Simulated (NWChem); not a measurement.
# HF/STO-3G run of C3H8O (SMILES CCCO)

We compute the response to a field of C3H8O. 

Program for the calculation: NWChem 7.3.0.

3 further runs of the same task are left out: 3 set aside as unsound or not needed.

**Experimental background.**

NIST CCCBDB quotes, for the gas: mean polarisability 45.01 bohr³.

How close the calculation comes is told below.

## (1) The molecule

The species is C3H8O (12 atoms), meant as a singlet with charge 0. SMILES: `CCCO`. Geometry: relaxed at PBE0-D4/def2-TZVP. This is one conformer, not always the lowest.

Bond lengths: C1–C2 1.519 Å, C2–C3 1.516 Å, C3–O4 1.412 Å, C1–H5 1.094 Å, C1–H6 1.092 Å, C1–H7 1.093 Å, C2–H8 1.097 Å, C2–H9 1.094 Å, C3–H10 1.101 Å, C3–H11 1.094 Å, O4–H12 0.961 Å. Some angles: C1–C2–C3 112.3°, C2–C3–O4 113.3°, C1–C2–H8 109.7°, C1–C2–H9 110.5°, C3–C2–H8 109.0°, C3–C2–H9 108.6°, C2–C1–H5 111.3°, C2–C1–H6 111.4°, C2–C1–H7 111.1°, C2–C3–H10 109.8°.

## (2) The polarisability at HF/STO-3G

calc.nw

```
START calc
TITLE "C3H8O hf"
memory total 2200 mb
charge 0
GEOMETRY noautosym nocenter noautoz
  C     -0.969100     1.139200    -0.250500
  C     -0.161900     0.113800     0.526800
  C      0.802100    -0.651000    -0.358500
  O      1.602700    -1.571400     0.351900
  H     -1.556100     0.666100    -1.042600
  H     -1.662800     1.676100     0.399200
  H     -0.316500     1.879500    -0.721400
  H     -0.839700    -0.597900     1.015100
  H      0.408200     0.599300     1.325000
  H      0.247500    -1.152600    -1.166000
  H      1.500700     0.042600    -0.835000
  H      1.022000    -2.198800     0.790000
END
BASIS "ao basis" spherical bse
  * library STO-3G
END
SCF
  thresh 1e-08
  maxiter 80
  print low
END
PROPERTY
  response 1 0
END
TASK scf property
```

Command:

```sh
$ nwchem calc.nw > calc.out
```

Log:

```text
[...]
  functions       =    28
[...]
  wavefunction    = RHF
[...]
         Total SCF energy =   -190.709677602401
      One-electron energy =   -519.307177877662
      Two-electron energy =    197.810450242888
 Nuclear repulsion energy =    130.787050032372
        Time for solution =      1.0s
[...]
 Anisotropic =       4.7106914
[...]
```

Run time: 2.2 s. Hardware: 1 thread of AMD EPYC 9R45 (Zen 5), shared host; peak memory 0.1 GiB.

## (3) Summary of results

Level: HF/STO-3G.

| quantity | value |
| --- | --- |
| total energy | -190.70968 Eh |
| mean static polarisability | 18.4 bohr³ |

The measured mean polarisability is 45.0 bohr³ (NIST CCCBDB); the computed value is 26.6 bohr³ (59 %) too low.
